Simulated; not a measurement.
**BH₄ (doublet): PBE, r2SCAN, PBE0, B3LYP, BHLYP, wB97M-V over a scan of the distance H1–H2 along a hydrogen transfer, cc-pVTZ**

How well do these functionals follow the top wave-function level for BH₄ (doublet) over a scan of the distance H1–H2 along a hydrogen transfer?

Method: cc-pVTZ, all electrons in the functionals; program: unnamed code, Gaussian basis.

The runs, in order: PBE, r2SCAN, PBE0, B3LYP, BHLYP, wB97M-V, at 0.745 Å; 0.817 Å; 0.962 Å; 1.106 Å; 1.251 Å.

2 further runs of the same task are left out: 2 for a known fault of the program.

## 1. What is computed

The geometry derives from fragments relaxed apart (PBE0/def2-TZVP) and kept rigid, so it is no stationary point. A hydrogen atom is moved between rigid fragments.

5 atoms, charge 0, spin multiplicity 2.

Atoms are counted from 1 here; the program's logs count them from 0.

Bond lengths: H1–H2 0.745 Å, B3–H4 1.191 Å, B3–H5 1.191 Å. Angles: H4–B3–H5 129.4°.

As a file:

```
H    -2.2119    0.0000    0.0000
H    -1.4669    0.0000    0.0000
B     0.2091    0.0000    0.0000
H     0.7182    0.0000    1.0770
H     0.7182    0.0000   -1.0770
```

No dispersion term is added; wB97M-V holds VV10 nonlocal correlation. B3LYP takes the VWN-RPA correlation.

The geometry shown and the zero of energy belong to the point 0.745 Å. The yardstick, UCCSDT(Q), and other wave-function levels (R restricted, U unrestricted, valence and pair active spaces) come from earlier runs.

## 2. PBE, 0.745 Å

File in.yaml:

```yaml
crystal:
  periodic: [false, false, false]
  atoms:
    - {symbol: H, position_ang: [-2.211922, 0.000000, 0.000000]}
    - {symbol: H, position_ang: [-1.466922, 0.000000, 0.000000]}
    - {symbol: B, position_ang: [0.209078, 0.000000, 0.000000]}
    - {symbol: H, position_ang: [0.718151, 0.000000, 1.077008]}
    - {symbol: H, position_ang: [0.718152, 0.000000, -1.077008]}
basis:
  gaussian: {orbitals: cc-pVTZ}
magnetization: {spin_polarized: true, initial_magnetization: 1}
hamiltonian: {xc: {name: PBE}}
output: {orbitals: {seedname: orbitals}}
```

Run with:

```bash
$ dft run in.yaml --threads 2 --pin off --events-out ev --progress --plain --max-ram 16896MiB --backend cuda --devices 0, --max-vram 18GiB
```

Standard output, shortened:

```text
Functional definition: PBE
  name "PBE"
  cite "Perdew, Burke & Ernzerhof, Phys. Rev. Lett. 77, 3865 (1996) doi:10.1103/PhysRevLett.77.3865"
  parent pbe
[...]
452 factors; their error is unknown
[...]
mean field -735.73761033 eV, -27.0378584786 hartree, gradient 6.1e-6 eV, S^2 0.753515; 4 other end points of the search recorded, 0 dependent functions left out
reference -735.73764574 eV, -27.0378597800 hartree; 5, 4 occupied and 81, 82 virtual orbitals, 452 factors
Total energy: -735.73764574 eV, -27.0378597800 hartree
```

It took 1.3 s on 1 × H100 (card shared with other runs) with 2 threads of AMD EPYC 7R13, shared host; peak host memory 0.78 GiB.

From the report: ⟨S²⟩ of the determinant 0.754 (pure doublet: 0.75).

## 3. PBE, 0.817 Å

File in.yaml:

```yaml
crystal:
  periodic: [false, false, false]
  atoms:
    - {symbol: H, position_ang: [-2.216811, 0.000000, 0.000000]}
    - {symbol: H, position_ang: [-1.399811, 0.000000, 0.000000]}
    - {symbol: B, position_ang: [0.204189, 0.000000, 0.000000]}
    - {symbol: H, position_ang: [0.713262, 0.000000, 1.077008]}
    - {symbol: H, position_ang: [0.713262, 0.000000, -1.077008]}
basis:
  gaussian: {orbitals: cc-pVTZ}
magnetization: {spin_polarized: true, initial_magnetization: 1}
hamiltonian: {xc: {name: PBE}}
output: {orbitals: {seedname: orbitals}}
```

Launched as before.

Standard output, shortened:

```text
Functional definition: PBE
  name "PBE"
  cite "Perdew, Burke & Ernzerhof, Phys. Rev. Lett. 77, 3865 (1996) doi:10.1103/PhysRevLett.77.3865"
  parent pbe
[...]
452 factors; their error is unknown
[...]
mean field -735.81110293 eV, -27.0405592821 hartree, gradient 7.3e-6 eV, S^2 0.754269; 4 other end points of the search recorded, 0 dependent functions left out
reference -735.81113779 eV, -27.0405605631 hartree; 5, 4 occupied and 81, 82 virtual orbitals, 452 factors
Total energy: -735.81113779 eV, -27.0405605631 hartree
```

Run time: 1.6 s. Hardware: 1 × H100 (card shared with other runs) with 2 threads of AMD EPYC 7R13, shared host; peak host memory 0.79 GiB.

From the report: ⟨S²⟩ of the determinant 0.754 (pure doublet: 0.75).

From 0.745 Å: -0.073 eV.

## 4. PBE, 0.962 Å

File in.yaml:

```yaml
crystal:
  periodic: [false, false, false]
  atoms:
    - {symbol: H, position_ang: [-2.226658, 0.000000, 0.000000]}
    - {symbol: H, position_ang: [-1.264658, 0.000000, 0.000000]}
    - {symbol: B, position_ang: [0.194342, 0.000000, 0.000000]}
    - {symbol: H, position_ang: [0.703415, 0.000000, 1.077008]}
    - {symbol: H, position_ang: [0.703416, 0.000000, -1.077008]}
basis:
  gaussian: {orbitals: cc-pVTZ}
magnetization: {spin_polarized: true, initial_magnetization: 1}
hamiltonian: {xc: {name: PBE}}
output: {orbitals: {seedname: orbitals}}
```

Same command.

Standard output, shortened:

```text
Functional definition: PBE
  name "PBE"
  cite "Perdew, Burke & Ernzerhof, Phys. Rev. Lett. 77, 3865 (1996) doi:10.1103/PhysRevLett.77.3865"
  parent pbe
[...]
452 factors; their error is unknown
[...]
mean field -735.84134124 eV, -27.0416705195 hartree, gradient 3.2e-6 eV, S^2 0.755018; 4 other end points of the search recorded, 0 dependent functions left out
reference -735.84137590 eV, -27.0416717932 hartree; 5, 4 occupied and 81, 82 virtual orbitals, 452 factors
Total energy: -735.84137590 eV, -27.0416717932 hartree
```

Run time: 1.9 s. Hardware: 1 × H100 (card shared with other runs) with 2 threads of AMD EPYC 7R13, shared host; peak host memory 0.79 GiB.

From the report: ⟨S²⟩ of the determinant 0.755 (pure doublet: 0.75).

From 0.745 Å: -0.104 eV.

## 5. PBE, 1.106 Å

File in.yaml:

```yaml
crystal:
  periodic: [false, false, false]
  atoms:
    - {symbol: H, position_ang: [-2.236436, 0.000000, 0.000000]}
    - {symbol: H, position_ang: [-1.130436, 0.000000, 0.000000]}
    - {symbol: B, position_ang: [0.184564, 0.000000, 0.000000]}
    - {symbol: H, position_ang: [0.693637, 0.000000, 1.077008]}
    - {symbol: H, position_ang: [0.693637, 0.000000, -1.077008]}
basis:
  gaussian: {orbitals: cc-pVTZ}
magnetization: {spin_polarized: true, initial_magnetization: 1}
hamiltonian: {xc: {name: PBE}}
output: {orbitals: {seedname: orbitals}}
```

The command is unchanged.

Standard output, shortened:

```text
Functional definition: PBE
  name "PBE"
  cite "Perdew, Burke & Ernzerhof, Phys. Rev. Lett. 77, 3865 (1996) doi:10.1103/PhysRevLett.77.3865"
  parent pbe
[...]
452 factors; their error is unknown
[...]
mean field -735.88641109 eV, -27.0433268057 hartree, gradient 2.7e-5 eV, S^2 0.753868; 4 other end points of the search recorded, 0 dependent functions left out
reference -735.88644550 eV, -27.0433280705 hartree; 5, 4 occupied and 81, 82 virtual orbitals, 452 factors
Total energy: -735.88644550 eV, -27.0433280705 hartree
```

It took 2.1 s on 1 × H100 (card shared with other runs) with 2 threads of AMD EPYC 7R13, shared host; peak host memory 0.78 GiB.

From the report: ⟨S²⟩ of the determinant 0.754 (pure doublet: 0.75).

From 0.745 Å: -0.149 eV.

## 6. PBE, 1.251 Å

File in.yaml:

```yaml
crystal:
  periodic: [false, false, false]
  atoms:
    - {symbol: H, position_ang: [-2.246283, 0.000000, 0.000000]}
    - {symbol: H, position_ang: [-0.995283, 0.000000, 0.000000]}
    - {symbol: B, position_ang: [0.174717, 0.000000, 0.000000]}
    - {symbol: H, position_ang: [0.683790, 0.000000, 1.077008]}
    - {symbol: H, position_ang: [0.683790, 0.000000, -1.077008]}
basis:
  gaussian: {orbitals: cc-pVTZ}
magnetization: {spin_polarized: true, initial_magnetization: 1}
hamiltonian: {xc: {name: PBE}}
output: {orbitals: {seedname: orbitals}}
```

Launched as before.

Standard output, shortened:

```text
Functional definition: PBE
  name "PBE"
  cite "Perdew, Burke & Ernzerhof, Phys. Rev. Lett. 77, 3865 (1996) doi:10.1103/PhysRevLett.77.3865"
  parent pbe
[...]
452 factors; their error is unknown
[...]
mean field -735.83912633 eV, -27.0415891230 hartree, gradient 2.5e-5 eV, S^2 0.752332; 3 other end points of the search recorded, 0 dependent functions left out
reference -735.83916043 eV, -27.0415903762 hartree; 5, 4 occupied and 81, 82 virtual orbitals, 452 factors
Total energy: -735.83916043 eV, -27.0415903762 hartree
```

Wall time 1.4 s (1 × H100 (card shared with other runs) with 2 threads of AMD EPYC 7R13, shared host); peak host memory 0.78 GiB.

From the report: ⟨S²⟩ of the determinant 0.752 (pure doublet: 0.75).

From 0.745 Å: -0.102 eV.

## 7. r2SCAN, 0.745 Å

File in.yaml:

```yaml
crystal:
  periodic: [false, false, false]
  atoms:
    - {symbol: H, position_ang: [-2.211922, 0.000000, 0.000000]}
    - {symbol: H, position_ang: [-1.466922, 0.000000, 0.000000]}
    - {symbol: B, position_ang: [0.209078, 0.000000, 0.000000]}
    - {symbol: H, position_ang: [0.718151, 0.000000, 1.077008]}
    - {symbol: H, position_ang: [0.718152, 0.000000, -1.077008]}
basis:
  gaussian: {orbitals: cc-pVTZ}
magnetization: {spin_polarized: true, initial_magnetization: 1}
hamiltonian: {xc: {name: r2SCAN}}
```

The command is unchanged.

Standard output, shortened:

```text
Functional definition: r2SCAN
  name "r2SCAN"
  cite "Furness, Kaplan, Ning, Perdew & Sun, J. Phys. Chem. Lett. 11, 8208 (2020) doi:10.1021/acs.jpclett.0c02405"
  cite "Furness, Kaplan, Ning, Perdew & Sun, J. Phys. Chem. Lett. 11, 9248 (2020) doi:10.1021/acs.jpclett.0c03077"
  parent r2scan
[...]
452 factors; their error is unknown
[...]
mean field -736.73416366 eV, -27.0744811381 hartree, gradient 2.3e-6 eV, S^2 0.757644; 4 other end points of the search recorded, 0 dependent functions left out
reference -736.73417639 eV, -27.0744816061 hartree; 5, 4 occupied and 81, 82 virtual orbitals, 452 factors
Total energy: -736.73417639 eV, -27.0744816061 hartree
```

It took 1.6 s on 1 × H100 (card shared with other runs) with 2 threads of AMD EPYC 7R13, shared host; peak host memory 0.8 GiB.

From the report: ⟨S²⟩ of the determinant 0.758 (pure doublet: 0.75).

## 8. r2SCAN, 0.817 Å

File in.yaml:

```yaml
crystal:
  periodic: [false, false, false]
  atoms:
    - {symbol: H, position_ang: [-2.216811, 0.000000, 0.000000]}
    - {symbol: H, position_ang: [-1.399811, 0.000000, 0.000000]}
    - {symbol: B, position_ang: [0.204189, 0.000000, 0.000000]}
    - {symbol: H, position_ang: [0.713262, 0.000000, 1.077008]}
    - {symbol: H, position_ang: [0.713262, 0.000000, -1.077008]}
basis:
  gaussian: {orbitals: cc-pVTZ}
magnetization: {spin_polarized: true, initial_magnetization: 1}
hamiltonian: {xc: {name: r2SCAN}}
```

The command is unchanged.

Standard output, shortened:

```text
Functional definition: r2SCAN
  name "r2SCAN"
  cite "Furness, Kaplan, Ning, Perdew & Sun, J. Phys. Chem. Lett. 11, 8208 (2020) doi:10.1021/acs.jpclett.0c02405"
  cite "Furness, Kaplan, Ning, Perdew & Sun, J. Phys. Chem. Lett. 11, 9248 (2020) doi:10.1021/acs.jpclett.0c03077"
  parent r2scan
[...]
452 factors; their error is unknown
[...]
mean field -736.78560107 eV, -27.0763714280 hartree, gradient 7.9e-6 eV, S^2 0.759156; 4 other end points of the search recorded, 0 dependent functions left out
reference -736.78561391 eV, -27.0763719000 hartree; 5, 4 occupied and 81, 82 virtual orbitals, 452 factors
Total energy: -736.78561391 eV, -27.0763719000 hartree
```

It took 1.8 s on 1 × H100 (card shared with other runs) with 2 threads of AMD EPYC 7R13, shared host; peak host memory 0.8 GiB.

From the report: ⟨S²⟩ of the determinant 0.759 (pure doublet: 0.75).

From 0.745 Å: -0.051 eV.

## 9. r2SCAN, 0.962 Å

File in.yaml:

```yaml
crystal:
  periodic: [false, false, false]
  atoms:
    - {symbol: H, position_ang: [-2.226658, 0.000000, 0.000000]}
    - {symbol: H, position_ang: [-1.264658, 0.000000, 0.000000]}
    - {symbol: B, position_ang: [0.194342, 0.000000, 0.000000]}
    - {symbol: H, position_ang: [0.703415, 0.000000, 1.077008]}
    - {symbol: H, position_ang: [0.703416, 0.000000, -1.077008]}
basis:
  gaussian: {orbitals: cc-pVTZ}
magnetization: {spin_polarized: true, initial_magnetization: 1}
hamiltonian: {xc: {name: r2SCAN}}
```

The command is unchanged.

Standard output, shortened:

```text
Functional definition: r2SCAN
  name "r2SCAN"
  cite "Furness, Kaplan, Ning, Perdew & Sun, J. Phys. Chem. Lett. 11, 8208 (2020) doi:10.1021/acs.jpclett.0c02405"
  cite "Furness, Kaplan, Ning, Perdew & Sun, J. Phys. Chem. Lett. 11, 9248 (2020) doi:10.1021/acs.jpclett.0c03077"
  parent r2scan
[...]
452 factors; their error is unknown
[...]
mean field -736.79648599 eV, -27.0767714417 hartree, gradient 4.6e-6 eV, S^2 0.760278; 4 other end points of the search recorded, 0 dependent functions left out
reference -736.79649874 eV, -27.0767719101 hartree; 5, 4 occupied and 81, 82 virtual orbitals, 452 factors
Total energy: -736.79649874 eV, -27.0767719101 hartree
```

Run time: 1.4 s. Hardware: 1 × H100 (card shared with other runs) with 2 threads of AMD EPYC 7R13, shared host; peak host memory 0.8 GiB.

From the report: ⟨S²⟩ of the determinant 0.760 (pure doublet: 0.75).

From 0.745 Å: -0.062 eV.

## 10. r2SCAN, 1.106 Å

File in.yaml:

```yaml
crystal:
  periodic: [false, false, false]
  atoms:
    - {symbol: H, position_ang: [-2.236436, 0.000000, 0.000000]}
    - {symbol: H, position_ang: [-1.130436, 0.000000, 0.000000]}
    - {symbol: B, position_ang: [0.184564, 0.000000, 0.000000]}
    - {symbol: H, position_ang: [0.693637, 0.000000, 1.077008]}
    - {symbol: H, position_ang: [0.693637, 0.000000, -1.077008]}
basis:
  gaussian: {orbitals: cc-pVTZ}
magnetization: {spin_polarized: true, initial_magnetization: 1}
hamiltonian: {xc: {name: r2SCAN}}
output: {forces: true}
```

Launched as before.

Standard output:

```text
Functional definition: r2SCAN
  name "r2SCAN"
  cite "Furness, Kaplan, Ning, Perdew & Sun, J. Phys. Chem. Lett. 11, 8208 (2020) doi:10.1021/acs.jpclett.0c02405"
  cite "Furness, Kaplan, Ning, Perdew & Sun, J. Phys. Chem. Lett. 11, 9248 (2020) doi:10.1021/acs.jpclett.0c03077"
  parent r2scan
  parameter k0 = 0.174
  parameter k1 = 0.065
  parameter a1 = 4.9479
  exchange = r2scan_x(k0 = k0, k1 = k1, a1 = a1)
  correlation = r2scan_c
452 factors; their error is unknown
mean field evaluation 1: about -735.9817 eV, gradient 1.1e1 eV
mean field evaluation 2: about -736.4080 eV, gradient 7.9e0 eV
mean field evaluation 4: about -736.8744 eV, gradient 2.2e-1 eV
mean field evaluation 8: about -736.8612 eV, gradient 3.7e-2 eV
mean field evaluation 16: about -735.6192 eV, gradient 7.6e0 eV
mean field -736.86120092 eV, -27.0791496714 hartree, gradient 4.8e-5 eV, S^2 0.757456; 1 other end points of the search recorded, 0 dependent functions left out
the calculation of the forces begins
reference -736.86121351 eV, -27.0791501342 hartree; 5, 4 occupied and 81, 82 virtual orbitals, 452 factors
Total energy: -736.86121351 eV, -27.0791501342 hartree
Atom 0 at    -2.236436     0.000000     0.000000 Å, force    -0.410166    -0.000000    -0.000000 eV/Å
Atom 1 at    -1.130436     0.000000     0.000000 Å, force     0.505161     0.000000     0.000000 eV/Å
Atom 2 at     0.184564     0.000000     0.000000 Å, force    -0.471407     0.000000    -0.000000 eV/Å
Atom 3 at     0.693637     0.000000     1.077008 Å, force     0.188206    -0.000000    -0.171652 eV/Å
Atom 4 at     0.693637     0.000000    -1.077008 Å, force     0.188206    -0.000000     0.171652 eV/Å
Dipole moment:     0.218094     0.000000     0.000000 e Å
```

It took 1.2 s on 1 × H100 (card shared with other runs) with 2 threads of AMD EPYC 7R13, shared host; peak host memory 0.79 GiB.

From the report: ⟨S²⟩ of the determinant 0.757 (pure doublet: 0.75).

From 0.745 Å: -0.127 eV.

## 11. r2SCAN, 1.251 Å

File in.yaml:

```yaml
crystal:
  periodic: [false, false, false]
  atoms:
    - {symbol: H, position_ang: [-2.246283, 0.000000, 0.000000]}
    - {symbol: H, position_ang: [-0.995283, 0.000000, 0.000000]}
    - {symbol: B, position_ang: [0.174717, 0.000000, 0.000000]}
    - {symbol: H, position_ang: [0.683790, 0.000000, 1.077008]}
    - {symbol: H, position_ang: [0.683790, 0.000000, -1.077008]}
basis:
  gaussian: {orbitals: cc-pVTZ}
magnetization: {spin_polarized: true, initial_magnetization: 1}
hamiltonian: {xc: {name: r2SCAN}}
output: {forces: true}
```

Launched as before.

Standard output:

```text
Functional definition: r2SCAN
  name "r2SCAN"
  cite "Furness, Kaplan, Ning, Perdew & Sun, J. Phys. Chem. Lett. 11, 8208 (2020) doi:10.1021/acs.jpclett.0c02405"
  cite "Furness, Kaplan, Ning, Perdew & Sun, J. Phys. Chem. Lett. 11, 9248 (2020) doi:10.1021/acs.jpclett.0c03077"
  parent r2scan
  parameter k0 = 0.174
  parameter k1 = 0.065
  parameter a1 = 4.9479
  exchange = r2scan_x(k0 = k0, k1 = k1, a1 = a1)
  correlation = r2scan_c
452 factors; their error is unknown
mean field evaluation 1: about -735.7713 eV, gradient 1.2e1 eV
mean field evaluation 2: about -736.2287 eV, gradient 9.3e0 eV
mean field evaluation 4: about -736.8600 eV, gradient 1.6e-1 eV
mean field evaluation 8: about -736.8464 eV, gradient 2.9e-2 eV
mean field -736.84642589 eV, -27.0786066990 hartree, gradient 4.0e-5 eV, S^2 0.754256; 0 other end points of the search recorded, 0 dependent functions left out
the calculation of the forces begins
reference -736.84643849 eV, -27.0786071621 hartree; 5, 4 occupied and 81, 82 virtual orbitals, 452 factors
Total energy: -736.84643849 eV, -27.0786071621 hartree
Atom 0 at    -2.246283     0.000000     0.000000 Å, force    -0.649642     0.000000     0.000000 eV/Å
Atom 1 at    -0.995283     0.000000     0.000000 Å, force    -1.159664    -0.000000     0.000000 eV/Å
Atom 2 at     0.174717     0.000000     0.000000 Å, force     1.229745    -0.000000     0.000000 eV/Å
Atom 3 at     0.683790     0.000000     1.077008 Å, force     0.289781     0.000000    -0.202609 eV/Å
Atom 4 at     0.683790     0.000000    -1.077008 Å, force     0.289781     0.000000     0.202609 eV/Å
Dipole moment:     0.177808     0.000000     0.000000 e Å
```

Wall time 1.4 s (1 × H100 (card shared with other runs) with 2 threads of AMD EPYC 7R13, shared host); peak host memory 0.8 GiB.

From the report: ⟨S²⟩ of the determinant 0.754 (pure doublet: 0.75).

From 0.745 Å: -0.112 eV.

## 12. PBE0, 0.745 Å

File in.yaml:

```yaml
crystal:
  periodic: [false, false, false]
  atoms:
    - {symbol: H, position_ang: [-2.211922, 0.000000, 0.000000]}
    - {symbol: H, position_ang: [-1.466922, 0.000000, 0.000000]}
    - {symbol: B, position_ang: [0.209078, 0.000000, 0.000000]}
    - {symbol: H, position_ang: [0.718151, 0.000000, 1.077008]}
    - {symbol: H, position_ang: [0.718152, 0.000000, -1.077008]}
basis:
  gaussian: {orbitals: cc-pVTZ}
magnetization: {spin_polarized: true, initial_magnetization: 1}
hamiltonian: {xc: {name: PBE0}}
output: {orbitals: {seedname: orbitals}}
```

Launched as before.

Standard output, shortened:

```text
Functional definition: PBE0
  name "PBE0"
  cite "Adamo & Barone, J. Chem. Phys. 110, 6158 (1999) doi:10.1063/1.478522"
  cite "Perdew, Burke & Ernzerhof, Phys. Rev. Lett. 77, 3865 (1996) doi:10.1103/PhysRevLett.77.3865"
  parent pbe
[...]
452 factors; their error is unknown
[...]
mean field -736.06205503 eV, -27.0497816015 hartree, gradient 7.9e-6 eV, S^2 0.755441; 1 other end points of the search recorded, 0 dependent functions left out
reference -736.06208225 eV, -27.0497826020 hartree; 5, 4 occupied and 81, 82 virtual orbitals, 452 factors
Total energy: -736.06208225 eV, -27.0497826020 hartree
```

Wall time 1.2 s (1 × H100 (card shared with other runs) with 2 threads of AMD EPYC 7R13, shared host); peak host memory 0.8 GiB.

From the report: ⟨S²⟩ of the determinant 0.755 (pure doublet: 0.75).

(Part 1 of 3 ends here.)
